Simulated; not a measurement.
# B20 (FeSi-type) RuSi

Computed with LDA+SOC (plane waves, PAW).

Numerical settings: plane-wave cutoff 520 eV, 8×8×8 k mesh, Fermi–Dirac smearing 0.01 eV, PAW data made under PBE.

Cell: measured lattice: a = b = c = 4.7059 Å, α = β = γ = 90.00°.

```yaml
band_gap: 0.14 eV (indirect)
smallest_direct_gap_on_the_k_points_sampled: 0.25 eV
"Γ–Γ gap": 1.25 eV
```

Measured, for comparison: band gap 0.28 ± 0.03 eV (temperature not stated, not corrected to a static lattice, resistivity; middle of the range; as tabulated in Tomczak (2018), arXiv:1802.07220).

Note: cell and atoms aren't relaxed at this level (largest force component 0.07 eV/Å, pressure -6.7 GPa).

Computed values are for the static lattice.
